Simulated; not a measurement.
# B2H2 (triplet): one geometry, many settings at scale of all distances = 0.875

Aim: run B2H2 (triplet) at one geometry under a spread of methods and options, and see what each costs and gives.

Program: an electronic-structure code, Gaussian basis. Level of theory: the settings change from run to run. These are calculated values, not measurements.

11 further runs of the same task are left out: 2 for a mislabelled method, 5 that didn't finish, 4 set aside as unsound or not needed.

### Step 1. What is computed

The geometry derives from a PBE0/def2-TZVP stationary point (not a proven minimum). All distances are scaled together.

4 atoms, charge 0, spin multiplicity 3.

Atoms are counted from 1 here; the program's logs count them from 0.

Bond lengths: B1–B2 1.387 Å, B1–H3 1.047 Å, B1–H4 1.047 Å. Angles: B2–B1–H3 118.9°, B2–B1–H4 118.9°, H3–B1–H4 122.2°.

Geometry (Å):

```xyz
4
charge 0, multiplicity 3
B     0.00000    0.00000    0.59117
B     0.00000    0.00000   -0.79577
H     0.00000    0.91688    1.09724
H     0.00000   -0.91688    1.09724
```

### Step 2. CASSCF(2,4)/6-31G*

in.yaml

```yaml
crystal:
  periodic: [false, false, false]
  atoms:
    - {symbol: B, position_ang: [0.000000, 0.000000, 0.591174]}
    - {symbol: B, position_ang: [0.000000, 0.000000, -0.795772]}
    - {symbol: H, position_ang: [0.000000, 0.916884, 1.097241]}
    - {symbol: H, position_ang: [0.000000, -0.916884, 1.097241]}
basis:
  gaussian: {orbitals: "6-31G*", point_charges: [{charge: -1.00, position_ang: [3.909, -0.832, 0.761]}]}
magnetization: {spin_polarized: false, initial_magnetization: 2}
correlation: {active_space: {window: {electrons: 2, orbitals: 4}, states: [{multiplicity: 3, weights: [0.5, 0.5]}]}}
accuracy: high
scf: {lower_state_search: light}
output: {forces: true}
```

Started as:

```bash
> dft run in.yaml --threads 1 --pin off --events-out ev --progress --plain --max-ram 2393MiB
```

Output:

```text
Functional definition: HF
  name "HF"
  cite "Fock, Z. Phys. 61, 126 (1930) doi:10.1007/BF01340294"
  parent pbe
  exchange = exact_x
  correlation = 0
699 factors; integrals over basis functions are off by at most 3.3e-9 eV
mean field evaluation 1: about -1368.0747 eV, gradient 1.3e1 eV
mean field evaluation 2: about -1368.0812 eV, gradient 1.3e1 eV
mean field evaluation 4: about -1369.4044 eV, gradient 2.1e0 eV
mean field evaluation 8: about -1369.5342 eV, gradient 8.9e-2 eV
mean field -1369.53424400 eV, -50.3294551634 hartree, gradient 2.7e-8 eV, S^2 2.000000; 0 other end points of the search recorded, 0 dependent functions left out
reference -1369.53424400 eV, -50.3294551634 hartree; 7, 5 occupied and 27, 29 virtual orbitals, 699 factors
state -1369.50724730 eV, -50.3284630530 hartree
state -1367.39281586 eV, -50.2507591307 hartree
the calculation of the forces begins
Total energy: -1368.45003158 eV, -50.2896110919 hartree
Atom 0 at     0.000000     0.000000     0.591174 Å, force     0.442233    -0.076101     5.489611 eV/Å
Atom 1 at     0.000000     0.000000    -0.795772 Å, force    -0.027585    -0.024480   -11.622734 eV/Å
Atom 2 at     0.000000     0.916884     1.097241 Å, force    -0.119661     4.534164     3.107325 eV/Å
Atom 3 at     0.000000    -0.916884     1.097241 Å, force    -0.181343    -4.472240     3.059917 eV/Å
Dipole moment:     0.106459    -0.028056     0.002207 e Å
```

Wall time 0.6 s (1 thread of Arm Neoverse V2, shared host).

From the report: 16 determinants; active occupations (of the averaged states) 1.00, 0.50, 0.50, 0.00.

### Step 3. CISDT/6-31G

in.yaml

```yaml
crystal:
  periodic: [false, false, false]
  atoms:
    - {symbol: B, position_ang: [0.000000, 0.000000, 0.591174]}
    - {symbol: B, position_ang: [0.000000, 0.000000, -0.795772]}
    - {symbol: H, position_ang: [0.000000, 0.916884, 1.097241]}
    - {symbol: H, position_ang: [0.000000, -0.916884, 1.097241]}
basis:
  gaussian: {orbitals: 6-31G}
magnetization: {spin_polarized: false, initial_magnetization: 2}
correlation: {active_space: {ras: {orbitals: [3, 2, 15], electrons: 8, max_holes: 3, max_particles: 3}, fixed_orbitals: true}}
```

The command is unchanged.

Output:

```text
Functional definition: HF
  name "HF"
  cite "Fock, Z. Phys. 61, 126 (1930) doi:10.1007/BF01340294"
  parent pbe
  exchange = exact_x
  correlation = 0
316 factors; integrals over basis functions are off by at most 1.8e-4 eV
mean field evaluation 1: about -1367.6889 eV, gradient 1.3e1 eV
mean field evaluation 2: about -1367.6933 eV, gradient 1.3e1 eV
mean field evaluation 4: about -1369.0278 eV, gradient 2.0e0 eV
mean field evaluation 8: about -1369.1442 eV, gradient 5.7e-2 eV
mean field -1369.14420605 eV, -50.3151215330 hartree, gradient 1.4e-6 eV, S^2 2.000000; 0 other end points of the search recorded, 0 dependent functions left out
reference -1369.14420605 eV, -50.3151215330 hartree; 7, 5 occupied and 15, 17 virtual orbitals, 316 factors
state -1371.73508198 eV, -50.4103344675 hartree
Total energy: -1371.73508198 eV, -50.4103344675 hartree
```

Wall time 0.99 s (1 thread of Arm Neoverse V2, shared host).

From the report: 71,288 determinants.

### Step 4. MP2 on UHF/6-31G

Edit in.yaml of step 3 so:

```diff
@@ -9,3 +9,3 @@
   gaussian: {orbitals: 6-31G}
-magnetization: {spin_polarized: false, initial_magnetization: 2}
-correlation: {active_space: {ras: {orbitals: [3, 2, 15], electrons: 8, max_holes: 3, max_particles: 3}, fixed_orbitals: true}}
+magnetization: {spin_polarized: true, initial_magnetization: 2}
+correlation: {method: mp2, electrons: valence}
```

Same command.

Output:

```text
Functional definition: HF
  name "HF"
  cite "Fock, Z. Phys. 61, 126 (1930) doi:10.1007/BF01340294"
  parent pbe
  exchange = exact_x
  correlation = 0
316 factors; integrals over basis functions are off by at most 1.8e-4 eV
mean field evaluation 1: about -1367.6631 eV, gradient 1.1e1 eV
mean field evaluation 2: about -1367.6680 eV, gradient 1.1e1 eV
mean field evaluation 4: about -1368.9794 eV, gradient 2.0e0 eV
mean field evaluation 8: about -1369.1646 eV, gradient 1.4e-4 eV
mean field -1369.16447751 eV, -50.3158664956 hartree, gradient 2.5e-6 eV, S^2 2.003219; 0 other end points of the search recorded, 0 dependent functions left out
2 core orbitals not correlated: weight in the atoms' cores, before any rotation towards them, 1.000 or more for the frozen orbitals, at most 0.000 for the correlated occupied ones
reference -1369.16447751 eV, -50.3158664956 hartree; 5, 3 occupied and 15, 17 virtual orbitals, 316 factors
second order -1.94699562 eV of doubles, -0.00000000 eV of singles
Total energy: -1371.11147314 eV, -50.3874172650 hartree
```

Run time: 0.09 s. Hardware: 1 thread of Arm Neoverse V2, shared host.

From the report: ⟨S²⟩ of the determinant 2.003 (pure triplet: 2.00).

### Step 5. CCSDT(Q)/B on UHF/6-31G

Edit in.yaml of step 4 so:

```diff
@@ -10,2 +10,5 @@
 magnetization: {spin_polarized: true, initial_magnetization: 2}
-correlation: {method: mp2, electrons: valence}
+correlation: {method: ccsdt_q_b, electrons: valence, diis_vectors: 1}
+accuracy: high
+scf: {lower_state_search: off}
+output: {forces: true}
```

Same command.

Output, cut to the lines that bear on the results:

```text
Functional definition: HF
  name "HF"
  cite "Fock, Z. Phys. 61, 126 (1930) doi:10.1007/BF01340294"
  parent pbe
[...]
531 factors; integrals over basis functions are off by at most 2.9e-9 eV
[...]
mean field -1369.16451495 eV, -50.3158678713 hartree, gradient 8.6e-8 eV, S^2 2.003219; 0 other end points of the search recorded, 0 dependent functions left out
2 core orbitals not correlated: weight in the atoms' cores, before any rotation towards them, 1.000 or more for the frozen orbitals, at most 0.000 for the correlated occupied ones
reference -1369.16451495 eV, -50.3158678713 hartree; 5, 3 occupied and 15, 17 virtual orbitals, 531 factors
second order -1.94701440 eV of doubles, -0.00000000 eV of singles
cycle   1  -2.33440552 eV  change   -3.9e-1 eV  update   5.8e-2
[...]
cycle  46  -2.64568565 eV  change  -6.3e-10 eV  update  7.2e-10
perturbative correction -0.00192459 eV, -0.0000707274 hartree
[...]
Total energy: -1371.81212519 eV, -50.4131657531 hartree
Atom 0 at     0.000000     0.000000     0.591174 Å, force    -0.000000    -0.000000     3.343565 eV/Å
Atom 1 at     0.000000     0.000000    -0.795772 Å, force     0.000000     0.000000    -9.183120 eV/Å
Atom 2 at     0.000000     0.916884     1.097241 Å, force    -0.000000     4.771860     2.919777 eV/Å
Atom 3 at     0.000000    -0.916884     1.097241 Å, force     0.000000    -4.771860     2.919777 eV/Å
Dipole moment:    -0.000000    -0.000000    -0.116276 e Å
Checks for a lower state left out: starts, cluster_reference, orbital_swaps, neighbouring_geometries, increment
```

Wall time 13 s (1 thread of Arm Neoverse V2, shared host).

From the report: ⟨S²⟩ of the determinant 2.003 (pure triplet: 2.00); correlation -2.6476 eV; T1 0.027; largest double amplitude 0.06.

### Step 6. The runs in one table

Where basis and cores are those of an earlier FCI/6-31G run (-1371.8122 eV), and the state is the same kind, the miss against it is given.

```csv
level,correlated,functions,energy (eV),from FCI (meV),time
"CASSCF(2,4)/6-31G* (mean of several states, beside a point charge)",,34,-1368.4500,,0.6 s
CISDT/6-31G,outside noble gas,22,-1371.7351,77.1,0.99 s
MP2 on UHF/6-31G,valence,22,-1371.1115,700.7,0.09 s
CCSDT(Q)/B on UHF/6-31G,valence,22,-1371.8121,0.1,13 s
```

### Step 7. Results

```
quantity                          value
    runs                              4
quickest       MP2 on UHF/6-31G, 0.09 s
 slowest  CCSDT(Q)/B on UHF/6-31G, 13 s
```

In words: Total energies in different bases, with other cores or another treatment of relativity can't be set against each other. CCSDT(Q)/B on UHF/6-31G took 145 times as long as MP2 on UHF/6-31G; the jobs differ in more than the method. Among the correlated runs with a miss given, it spans +0 to +701 meV.
